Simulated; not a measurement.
# CHBSi (singlet): one geometry, many settings at a displaced geometry (v1)

What do other methods and options give for CHBSi (singlet) at this geometry, and how long do they take?

The runs use an electronic-structure code, Gaussian basis; the settings change from run to run.

13 further runs of the same task are left out: 4 that didn't finish, 9 set aside as unsound or not needed. Runs told in other sessions of the task aren't counted.

## (1) The geometry

The geometry is a PBE0/def2-TZVP stationary point (not a proven minimum) with its atoms shifted at random (size 0.040 Å).

4 atoms, charge 0, spin multiplicity 1.

Atoms are counted from 1 here; the program's logs count them from 0.

Bond lengths: B1–C2 1.374 Å, B1–H4 1.152 Å, C2–Si3 1.720 Å. Angles: C2–B1–H4 176.7°, B1–C2–Si3 176.9°.

## (2) CCSDT(Q)/B on RHF/6-31G

in.yaml

```yaml
crystal:
  periodic: [false, false, false]
  atoms:
    - {symbol: B, position_ang: [0.002337, -0.001845, 0.828721]}
    - {symbol: C, position_ang: [0.001504, -0.017987, -0.545032]}
    - {symbol: Si, position_ang: [0.049468, 0.041323, -2.262945]}
    - {symbol: H, position_ang: [-0.053309, -0.021491, 1.979257]}
basis:
  gaussian: {orbitals: 6-31G}
magnetization: {spin_polarized: false}
correlation: {method: ccsdt_q_b, electrons: outside_noble_gas}
```

On the command line:

```sh
$ dft run in.yaml --threads 1 --pin off --events-out ev --progress --plain --max-ram 2393MiB
```

Log:

```text
Functional definition: HF
  name "HF"
  cite "Fock, Z. Phys. 61, 126 (1930) doi:10.1007/BF01340294"
  parent pbe
  exchange = exact_x
  correlation = 0
700 factors; integrals over basis functions are off by at most 6.9e-8 eV
mean field evaluation 1: about -9572.7506 eV, gradient 3.2e1 eV
mean field evaluation 2: about -9572.7547 eV, gradient 3.2e1 eV
mean field evaluation 4: about -9575.6974 eV, gradient 3.1e0 eV
mean field evaluation 8: about -9575.7418 eV, gradient 1.6e-4 eV
mean field evaluation 16: about -9575.7383 eV, gradient 1.7e-1 eV
mean field -9575.74181842 eV, -351.9020211560 hartree, gradient 1.6e-6 eV, S^2 0.000000; 0 other end points of the search recorded, 0 dependent functions left out
7 core orbitals not correlated: weight in the atoms' cores, before any rotation towards them, 1.000 or more for the frozen orbitals, at most 0.000 for the correlated occupied ones
reference -9575.74181842 eV, -351.9020211560 hartree; 6, 6 occupied and 20, 20 virtual orbitals, 700 factors
second order -5.15223504 eV of doubles, -0.00000000 eV of singles
cycle   1  -5.13044469 eV  change    2.2e-2 eV  update   1.4e-1
cycle   2  -5.57646698 eV  change   -4.5e-1 eV  update   8.6e-2
cycle   3  -5.92160582 eV  change   -3.5e-1 eV  update   3.2e-2
cycle   4  -5.92759629 eV  change   -6.0e-3 eV  update   1.0e-2
cycle   5  -5.92228111 eV  change    5.3e-3 eV  update   4.1e-3
cycle   6  -5.92551168 eV  change   -3.2e-3 eV  update   1.6e-3
cycle   7  -5.92633125 eV  change   -8.2e-4 eV  update   5.8e-4
cycle   8  -5.92647869 eV  change   -1.5e-4 eV  update   2.0e-4
cycle   9  -5.92617416 eV  change    3.0e-4 eV  update   1.0e-4
cycle  10  -5.92615931 eV  change    1.5e-5 eV  update   3.3e-5
cycle  11  -5.92619269 eV  change   -3.3e-5 eV  update   1.7e-5
cycle  12  -5.92618687 eV  change    5.8e-6 eV  update   1.0e-5
cycle  13  -5.92618510 eV  change    1.8e-6 eV  update   3.6e-6
cycle  14  -5.92618134 eV  change    3.8e-6 eV  update   1.5e-6
cycle  15  -5.92618029 eV  change    1.1e-6 eV  update   7.3e-7
perturbative correction -0.01627402 eV, -0.0005980591 hartree
Total energy: -9581.68427273 eV, -352.1204023239 hartree
```

It took 1.5 s on 1 thread of Intel Xeon 6975P-C, shared host.

From the report: correlation -5.9425 eV; T1 0.022; largest double amplitude 0.10.

## (3) MRCISD+Q(relaxed)(12,8)/STO-3G

in.yaml, as its differences from that of step 2:

```diff
@@ -8,4 +8,4 @@
 basis:
-  gaussian: {orbitals: 6-31G}
-magnetization: {spin_polarized: false}
-correlation: {method: ccsdt_q_b, electrons: outside_noble_gas}
+  gaussian: {orbitals: STO-3G}
+correlation: {method: fic_mrcisd_q_relaxed, electrons: outside_noble_gas, active_space: {window: {electrons: 12, orbitals: 8}, states: [{multiplicity: 1, weights: [1, 0.5]}]}}
+accuracy: high
```

Launched as before.

Log:

```text
Functional definition: HF
  name "HF"
  cite "Fock, Z. Phys. 61, 126 (1930) doi:10.1007/BF01340294"
  parent pbe
  exchange = exact_x
  correlation = 0
344 factors; integrals over basis functions are off by at most 3.8e-9 eV
mean field evaluation 1: about -9461.6243 eV, gradient 2.5e1 eV
mean field evaluation 2: about -9461.6275 eV, gradient 2.5e1 eV
mean field evaluation 4: about -9463.7692 eV, gradient 2.4e0 eV
mean field evaluation 8: about -9463.7984 eV, gradient 2.1e-5 eV
mean field -9463.79663070 eV, -347.7881113866 hartree, gradient 3.0e-8 eV, S^2 0.000000; 0 other end points of the search recorded, 0 dependent functions left out; unrestricted orbitals would lower it
reference -9463.79663070 eV, -347.7881113866 hartree; 13, 13 occupied and 7, 7 virtual orbitals, 344 factors
state -9465.49261264 eV, -347.8504375731 hartree
state -9462.16792743 eV, -347.7282576452 hartree
contracted CI cycle   1: correlation 0.00000000 eV, 0.0000000000 hartree, residual 1.29e1 eV
contracted CI cycle   2: correlation -3.20839835 eV, -0.1179064648 hartree, residual 3.51e0 eV
contracted CI cycle   3: correlation -3.48925984 eV, -0.1282279341 hartree, residual 1.55e0 eV
contracted CI cycle   4: correlation -3.54878837 eV, -0.1304155670 hartree, residual 6.20e-1 eV
contracted CI cycle   5: correlation -3.55920658 eV, -0.1307984292 hartree, residual 2.59e-1 eV
contracted CI cycle   6: correlation -3.56084363 eV, -0.1308585899 hartree, residual 1.08e-1 eV
contracted CI cycle   7: correlation -3.56109480 eV, -0.1308678200 hartree, residual 5.91e-2 eV
contracted CI cycle   8: correlation -3.56117057 eV, -0.1308706044 hartree, residual 2.38e-2 eV
contracted CI cycle   9: correlation -3.56118619 eV, -0.1308711788 hartree, residual 1.03e-2 eV
contracted CI cycle  10: correlation -3.56118933 eV, -0.1308712939 hartree, residual 5.34e-3 eV
contracted CI cycle  11: correlation -3.56119016 eV, -0.1308713246 hartree, residual 2.69e-3 eV
contracted CI cycle  12: correlation -3.56119034 eV, -0.1308713312 hartree, residual 1.41e-3 eV
contracted CI cycle  13: correlation -3.56119038 eV, -0.1308713327 hartree, residual 6.04e-4 eV
contracted CI cycle  14: correlation -3.56119039 eV, -0.1308713330 hartree, residual 2.68e-4 eV
contracted CI cycle  15: correlation -3.56119039 eV, -0.1308713331 hartree, residual 1.07e-4 eV
contracted CI cycle  16: correlation -3.56119039 eV, -0.1308713331 hartree, residual 4.39e-5 eV
contracted CI cycle  17: correlation -3.56119039 eV, -0.1308713331 hartree, residual 1.91e-5 eV
contracted CI cycle  18: correlation -3.56119039 eV, -0.1308713331 hartree, residual 8.21e-6 eV
state -9465.49261264 eV, -347.8504375731 hartree; corrected -9469.38622494 eV, -347.9935251859 hartree
contracted CI cycle   1: correlation 0.00000000 eV, 0.0000000000 hartree, residual 1.25e1 eV
contracted CI cycle   2: correlation -3.19764989 eV, -0.1175114660 hartree, residual 3.14e0 eV
contracted CI cycle   3: correlation -3.49576664 eV, -0.1284670547 hartree, residual 1.36e0 eV
contracted CI cycle   4: correlation -3.54806722 eV, -0.1303890654 hartree, residual 7.33e-1 eV
contracted CI cycle   5: correlation -3.56541323 eV, -0.1310265194 hartree, residual 3.88e-1 eV
contracted CI cycle   6: correlation -3.57008264 eV, -0.1311981170 hartree, residual 1.46e-1 eV
contracted CI cycle   7: correlation -3.57055159 eV, -0.1312153508 hartree, residual 7.27e-2 eV
contracted CI cycle   8: correlation -3.57068253 eV, -0.1312201628 hartree, residual 2.82e-2 eV
contracted CI cycle   9: correlation -3.57070073 eV, -0.1312208317 hartree, residual 1.57e-2 eV
contracted CI cycle  10: correlation -3.57070577 eV, -0.1312210169 hartree, residual 8.24e-3 eV
contracted CI cycle  11: correlation -3.57070734 eV, -0.1312210743 hartree, residual 3.69e-3 eV
contracted CI cycle  12: correlation -3.57070763 eV, -0.1312210850 hartree, residual 1.57e-3 eV
contracted CI cycle  13: correlation -3.57070768 eV, -0.1312210870 hartree, residual 6.18e-4 eV
contracted CI cycle  14: correlation -3.57070769 eV, -0.1312210873 hartree, residual 2.76e-4 eV
contracted CI cycle  15: correlation -3.57070769 eV, -0.1312210873 hartree, residual 1.36e-4 eV
contracted CI cycle  16: correlation -3.57070769 eV, -0.1312210874 hartree, residual 1.25e-4 eV
contracted CI cycle  17: correlation -3.57070769 eV, -0.1312210873 hartree, residual 4.76e-4 eV
contracted CI cycle  18: correlation -3.57070769 eV, -0.1312210873 hartree, residual 7.72e-5 eV
contracted CI cycle  19: correlation -3.57070769 eV, -0.1312210873 hartree, residual 2.80e-5 eV
contracted CI cycle  20: correlation -3.57070769 eV, -0.1312210873 hartree, residual 1.29e-5 eV
contracted CI cycle  21: correlation -3.57070769 eV, -0.1312210873 hartree, residual 7.20e-6 eV
contracted CI cycle  22: correlation -3.57070769 eV, -0.1312210873 hartree, residual 4.79e-6 eV
contracted CI cycle  23: correlation -3.57070769 eV, -0.1312210873 hartree, residual 3.20e-6 eV
contracted CI cycle  24: correlation -3.57070769 eV, -0.1312210873 hartree, residual 2.19e-6 eV
contracted CI cycle  25: correlation -3.57070769 eV, -0.1312210873 hartree, residual 1.29e-6 eV
state -9462.16792743 eV, -347.7282576452 hartree; corrected -9466.21059728 eV, -347.8768230221 hartree
Total energy: -9468.32768238 eV, -347.9546244646 hartree
```

Wall time 3.4 s (1 thread of Intel Xeon 6975P-C, shared host); peak memory 0.27 GiB.

From the report: 784 determinants; active occupations (of the averaged states) 2.00, 2.00, 2.00, 1.96, 1.92, 1.59, 0.42, 0.11.

## (4) CCSD(T) on UHF/cc-pVDZ

in.yaml

```yaml
crystal:
  periodic: [false, false, false]
  atoms:
    - {symbol: B, position_ang: [0.002337, -0.001845, 0.828721]}
    - {symbol: C, position_ang: [0.001504, -0.017987, -0.545032]}
    - {symbol: Si, position_ang: [0.049468, 0.041323, -2.262945]}
    - {symbol: H, position_ang: [-0.053309, -0.021491, 1.979257]}
basis:
  gaussian: {orbitals: cc-pVDZ}
magnetization: {spin_polarized: true, initial_magnetization: 0}
hamiltonian: {pseudopotentials: {relativity: none}}
correlation: {method: ccsd_t, electrons: outside_noble_gas}
```

Launched as before.

Log:

```text
Functional definition: HF
  name "HF"
  cite "Fock, Z. Phys. 61, 126 (1930) doi:10.1007/BF01340294"
  parent pbe
  exchange = exact_x
  correlation = 0
495 factors; integrals over basis functions are off by at most 1.2e-3 eV
mean field evaluation 1: about -9573.8323 eV, gradient 2.4e1 eV
mean field evaluation 2: about -9573.8366 eV, gradient 2.4e1 eV
mean field evaluation 4: about -9577.3285 eV, gradient 2.3e0 eV
mean field evaluation 8: about -9577.3799 eV, gradient 2.6e-4 eV
mean field evaluation 16: about -9577.3753 eV, gradient 1.6e-1 eV
mean field evaluation 32: about -9577.3309 eV, gradient 6.1e-1 eV
mean field evaluation 64: about -9575.6575 eV, gradient 1.9e0 eV
mean field evaluation 96: about -9575.6839 eV, gradient 2.0e-4 eV
mean field evaluation 128: about -9575.6811 eV, gradient 6.9e-2 eV
mean field evaluation 160: about -9572.3038 eV, gradient 8.0e0 eV
mean field evaluation 192: about -9575.2005 eV, gradient 5.8e0 eV
mean field evaluation 224: about -9575.7700 eV, gradient 1.0e0 eV
mean field evaluation 256: about -9574.5158 eV, gradient 7.9e0 eV
mean field -9577.37989312 eV, -351.9622192907 hartree, gradient 2.8e-6 eV, S^2 0.000000; 11 other end points of the search recorded, 0 dependent functions left out
determinant -9577.37989312 eV, -351.9622192907 hartree, with singles and doubles -9585.60522969 eV, -352.2644948345 hartree
determinant -9575.68388741 eV, -351.8998922307 hartree, with singles and doubles -9582.86306951 eV, -352.1637223068 hartree
determinant -9575.68110141 eV, -351.8997898469 hartree, with singles and doubles -9582.86031374 eV, -352.1636210341 hartree
7 core orbitals not correlated: weight in the atoms' cores, before any rotation towards them, 1.000 or more for the frozen orbitals, at most 0.000 for the correlated occupied ones
reference -9577.37989312 eV, -351.9622192907 hartree; 6, 6 occupied and 38, 38 virtual orbitals, 495 factors
second order -7.65698085 eV of doubles, -0.00000000 eV of singles
cycle   1  -8.22531608 eV  change    2.0e-5 eV  update   4.6e-4
cycle   2  -8.22526947 eV  change    4.7e-5 eV  update   2.3e-4
cycle   3  -8.22521595 eV  change    5.4e-5 eV  update   1.2e-4
cycle   4  -8.22527446 eV  change   -5.9e-5 eV  update   3.2e-5
cycle   5  -8.22531944 eV  change   -4.5e-5 eV  update   1.3e-5
cycle   6  -8.22530965 eV  change    9.8e-6 eV  update   5.7e-6
perturbative correction -0.52985237 eV, -0.0194717153 hartree
Total energy: -9586.13505514 eV, -352.2839655606 hartree
```

It took 2.8 s on 1 thread of Intel Xeon 6975P-C, shared host.

From the report: ⟨S²⟩ of the determinant 0.000 (pure singlet: 0.00); correlation -8.7552 eV; T1 0.020; largest double amplitude 0.06.

## (5) CCSD(T)/cc-pVDZ

in.yaml, as its differences from that of step 4:

```diff
@@ -10,3 +10,4 @@
 magnetization: {spin_polarized: true, initial_magnetization: 0}
-hamiltonian: {pseudopotentials: {relativity: none}}
+hamiltonian: {xc: {name: r2SCAN}}
 correlation: {method: ccsd_t, electrons: outside_noble_gas}
+scf: {lower_state_search: off}
```

Same command.

Log:

```text
Functional definition: r2SCAN
  name "r2SCAN"
  cite "Furness, Kaplan, Ning, Perdew & Sun, J. Phys. Chem. Lett. 11, 8208 (2020) doi:10.1021/acs.jpclett.0c02405"
  cite "Furness, Kaplan, Ning, Perdew & Sun, J. Phys. Chem. Lett. 11, 9248 (2020) doi:10.1021/acs.jpclett.0c03077"
  parent r2scan
  parameter k0 = 0.174
  parameter k1 = 0.065
  parameter a1 = 4.9479
  exchange = r2scan_x(k0 = k0, k1 = k1, a1 = a1)
  correlation = r2scan_c
these checks for a lower state are left out or cut short: stability, starts, cluster_reference, orbital_swaps, neighbouring_geometries, increment
495 factors; integrals over basis functions are off by at most 1.2e-3 eV
mean field evaluation 1: about -9591.4149 eV, gradient 4.3e1 eV
mean field evaluation 2: about -9591.4154 eV, gradient 4.3e1 eV
mean field evaluation 4: about -9592.2863 eV, gradient 3.5e1 eV
mean field evaluation 8: about -9602.0779 eV, gradient 8.2e-2 eV
mean field evaluation 16: about -9602.0823 eV, gradient 7.9e-6 eV
mean field -9602.08226998 eV, -352.8700148968 hartree, gradient 8.1e-6 eV, S^2 0.000000; 0 other end points of the search recorded, 0 dependent functions left out
7 core orbitals not correlated: weight in the atoms' cores, before any rotation towards them, 1.000 or more for the frozen orbitals, at most 0.000 for the correlated occupied ones
reference -9576.92462016 eV, -351.9454883181 hartree; 6, 6 occupied and 38, 38 virtual orbitals, 495 factors
second order -8.20618347 eV of doubles, -0.30161050 eV of singles
cycle   1  -8.09431187 eV  change    4.0e-1 eV  update   1.3e-1
cycle   2  -8.46606989 eV  change   -3.7e-1 eV  update   5.4e-2
cycle   3  -8.57307685 eV  change   -1.1e-1 eV  update   1.4e-2
cycle   4  -8.58185921 eV  change   -8.8e-3 eV  update   5.8e-3
cycle   5  -8.58157768 eV  change    2.8e-4 eV  update   1.6e-3
cycle   6  -8.58178540 eV  change   -2.1e-4 eV  update   7.9e-4
cycle   7  -8.58163835 eV  change    1.5e-4 eV  update   2.9e-4
cycle   8  -8.58173352 eV  change   -9.5e-5 eV  update   8.6e-5
cycle   9  -8.58173927 eV  change   -5.8e-6 eV  update   1.9e-5
cycle  10  -8.58173324 eV  change    6.0e-6 eV  update   5.2e-6
perturbative correction -0.58236251 eV, -0.0214014274 hartree
Total energy: -9586.08871590 eV, -352.2822626251 hartree
Checks for a lower state left out: stability, starts, cluster_reference, orbital_swaps, neighbouring_geometries, increment
```

Wall time 1.4 s (1 thread of Intel Xeon 6975P-C, shared host).

From the report: ⟨S²⟩ of the determinant 0.000 (pure singlet: 0.00); correlation -9.1641 eV; T1 0.014; largest double amplitude 0.06. The orbitals are Kohn-Sham ones, so correlation energy and T1 don't compare with those on Hartree-Fock orbitals.

## (6) BCCD on RHF/6-31G

in.yaml

```yaml
crystal:
  periodic: [false, false, false]
  atoms:
    - {symbol: B, position_ang: [0.002337, -0.001845, 0.828721]}
    - {symbol: C, position_ang: [0.001504, -0.017987, -0.545032]}
    - {symbol: Si, position_ang: [0.049468, 0.041323, -2.262945]}
    - {symbol: H, position_ang: [-0.053309, -0.021491, 1.979257]}
basis:
  gaussian: {orbitals: 6-31G}
magnetization: {spin_polarized: false}
correlation: {method: bccd, electrons: valence}
output: {forces: true}
```

Same command.

Log:

```text
Functional definition: HF
  name "HF"
  cite "Fock, Z. Phys. 61, 126 (1930) doi:10.1007/BF01340294"
  parent pbe
  exchange = exact_x
  correlation = 0
425 factors; integrals over basis functions are off by at most 2.0e-4 eV
mean field evaluation 1: about -9572.7506 eV, gradient 3.2e1 eV
mean field evaluation 2: about -9572.7546 eV, gradient 3.2e1 eV
mean field evaluation 4: about -9575.6972 eV, gradient 3.1e0 eV
mean field evaluation 8: about -9575.7417 eV, gradient 1.6e-4 eV
mean field evaluation 16: about -9575.7381 eV, gradient 1.7e-1 eV
mean field -9575.74174310 eV, -351.9020183880 hartree, gradient 2.2e-6 eV, S^2 0.000000; 0 other end points of the search recorded, 0 dependent functions left out
7 core orbitals not correlated: weight in the atoms' cores, before any rotation towards them, 1.000 or more for the frozen orbitals, at most 0.000 for the correlated occupied ones
reference -9575.74174310 eV, -351.9020183880 hartree; 6, 6 occupied and 20, 20 virtual orbitals, 425 factors
second order -5.15220870 eV of doubles, -0.00000000 eV of singles
cycle   1  -5.13723229 eV  change    1.5e-2 eV  update   1.1e-1
cycle   2  -5.37439287 eV  change   -2.4e-1 eV  update   3.9e-2
cycle   3  -5.45197489 eV  change   -7.8e-2 eV  update   1.9e-2
cycle   4  -5.45663624 eV  change   -4.7e-3 eV  update   5.6e-3
cycle   5  -5.45823224 eV  change   -1.6e-3 eV  update   1.5e-3
cycle   6  -5.45886922 eV  change   -6.4e-4 eV  update   5.3e-4
cycle   7  -5.45862785 eV  change    2.4e-4 eV  update   1.5e-4
cycle   8  -5.45861658 eV  change    1.1e-5 eV  update   4.3e-5
cycle   9  -5.45861888 eV  change   -2.3e-6 eV  update   1.7e-5
cycle  10  -5.45861217 eV  change    6.7e-6 eV  update   7.6e-6
cycle  11  -5.45861344 eV  change   -1.3e-6 eV  update   3.6e-6
cycle  12  -5.45861388 eV  change   -4.4e-7 eV  update   1.4e-6
the calculation of the forces begins
Total energy: -9581.20035698 eV, -352.1026187482 hartree
Atom 0 at     0.002337    -0.001845     0.828721 Å, force    -0.101438    -0.066613    -0.510775 eV/Å
Atom 1 at     0.001504    -0.017987    -0.545032 Å, force     0.064285     0.033752    -0.275882 eV/Å
Atom 2 at     0.049468     0.041323    -2.262945 Å, force     0.002348     0.002302    -0.116573 eV/Å
Atom 3 at    -0.053309    -0.021491     1.979257 Å, force     0.034805     0.030559     0.903230 eV/Å
Dipole moment:     0.010412     0.014607     0.110948 e Å
```

Wall time 0.63 s (1 thread of Intel Xeon 6975P-C, shared host).

From the report: correlation -5.4586 eV; largest double amplitude 0.08.

## (7) CCSDT on RHF/STO-3G

in.yaml, as its differences from that of step 6:

```diff
@@ -8,5 +8,6 @@
 basis:
-  gaussian: {orbitals: 6-31G}
+  gaussian: {orbitals: STO-3G}
 magnetization: {spin_polarized: false}
-correlation: {method: bccd, electrons: valence}
+correlation: {method: ccsdt, electrons: outside_noble_gas, diis_vectors: 1}
+scf: {lower_state_search: off}
 output: {forces: true}
```

Same command.

Log:

```text
Functional definition: HF
  name "HF"
  cite "Fock, Z. Phys. 61, 126 (1930) doi:10.1007/BF01340294"
  parent pbe
  exchange = exact_x
  correlation = 0
these checks for a lower state are left out or cut short: starts, cluster_reference, orbital_swaps, neighbouring_geometries, increment
342 factors; integrals over basis functions are off by at most 4.2e-8 eV
mean field evaluation 1: about -9461.6230 eV, gradient 2.5e1 eV
mean field evaluation 2: about -9461.6260 eV, gradient 2.5e1 eV
mean field evaluation 4: about -9463.7689 eV, gradient 2.4e0 eV
mean field evaluation 8: about -9463.7981 eV, gradient 2.1e-5 eV
mean field -9463.79663070 eV, -347.7881113866 hartree, gradient 7.3e-7 eV, S^2 0.000000; 0 other end points of the search recorded, 0 dependent functions left out; unrestricted orbitals would lower it
7 core orbitals not correlated: weight in the atoms' cores, before any rotation towards them, 1.000 or more for the frozen orbitals, at most 0.000 for the correlated occupied ones
reference -9463.79663070 eV, -347.7881113866 hartree; 6, 6 occupied and 7, 7 virtual orbitals, 342 factors
second order -4.90797709 eV of doubles, -0.00000000 eV of singles
cycle   1  -4.63944687 eV  change    2.7e-1 eV  update   1.7e-1
cycle   2  -5.14856612 eV  change   -5.1e-1 eV  update   1.4e-1
cycle   3  -5.41675166 eV  change   -2.7e-1 eV  update   3.8e-2
cycle   4  -5.50135391 eV  change   -8.5e-2 eV  update   1.8e-2
cycle   5  -5.53227004 eV  change   -3.1e-2 eV  update   1.2e-2
cycle   6  -5.55277525 eV  change   -2.1e-2 eV  update   6.0e-3
cycle   7  -5.56437119 eV  change   -1.2e-2 eV  update   4.1e-3
cycle   8  -5.57206993 eV  change   -7.7e-3 eV  update   2.2e-3
cycle   9  -5.57353983 eV  change   -1.5e-3 eV  update   1.7e-3
cycle  10  -5.57678122 eV  change   -3.2e-3 eV  update   9.0e-4
cycle  11  -5.57725153 eV  change   -4.7e-4 eV  update   6.8e-4
cycle  12  -5.57853385 eV  change   -1.3e-3 eV  update   3.7e-4
cycle  13  -5.57859717 eV  change   -6.3e-5 eV  update   3.0e-4
cycle  14  -5.57913714 eV  change   -5.4e-4 eV  update   1.7e-4
cycle  15  -5.57911332 eV  change    2.4e-5 eV  update   1.3e-4
cycle  16  -5.57933172 eV  change   -2.2e-4 eV  update   7.3e-5
cycle  17  -5.57934064 eV  change   -8.9e-6 eV  update   5.6e-5
cycle  18  -5.57942569 eV  change   -8.5e-5 eV  update   3.2e-5
cycle  19  -5.57941609 eV  change    9.6e-6 eV  update   2.3e-5
cycle  20  -5.57944662 eV  change   -3.1e-5 eV  update   1.5e-5
cycle  21  -5.57944857 eV  change   -2.0e-6 eV  update   8.7e-6
cycle  22  -5.57945650 eV  change   -7.9e-6 eV  update   4.9e-6
cycle  23  -5.57945636 eV  change    1.4e-7 eV  update   2.4e-6
cycle  24  -5.57945721 eV  change   -8.5e-7 eV  update   1.5e-6
the calculation of the forces begins
Total energy: -9469.37608791 eV, -347.9931526572 hartree
Atom 0 at     0.002337    -0.001845     0.828721 Å, force    -0.151104    -0.131234    -2.623383 eV/Å
Atom 1 at     0.001504    -0.017987    -0.545032 Å, force     0.143609     0.152774     0.368447 eV/Å
Atom 2 at     0.049468     0.041323    -2.262945 Å, force    -0.054743    -0.067869     1.647798 eV/Å
Atom 3 at    -0.053309    -0.021491     1.979257 Å, force     0.062238     0.046329     0.607138 eV/Å
Dipole moment:     0.017828     0.017226    -0.358321 e Å
Checks for a lower state left out: starts, cluster_reference, orbital_swaps, neighbouring_geometries, increment
```

Run time: 0.39 s. Hardware: 1 thread of Intel Xeon 6975P-C, shared host.

From the report: correlation -5.5795 eV; T1 0.022; largest double amplitude 0.11.

[end of part 1 of 2]
